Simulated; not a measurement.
Question: KZnF3 (cubic perovskite, Pm-3m) is relaxed with LDA (plane waves, PAW). What lattice parameters of the conventional cell result?

Answer: a = 3.973 Å.

Question: Is it a metal or does it have a gap at this level?

Answer: A gap of 3.79 eV, indirect.

Measured, for comparison: a (Å) 4.055 [room temperature; as given in R. M. Dubrovin, A. C. Garcia-Castro, N. V. Siverin et al., Physical review. B. (2021), arXiv:2110.13026] against 3.973. The calculation is for a static lattice.

Symmetry was held in the LDA relaxation; phonons on a q-mesh show no instability.

Potentials: the later of the program's two PAW sets.
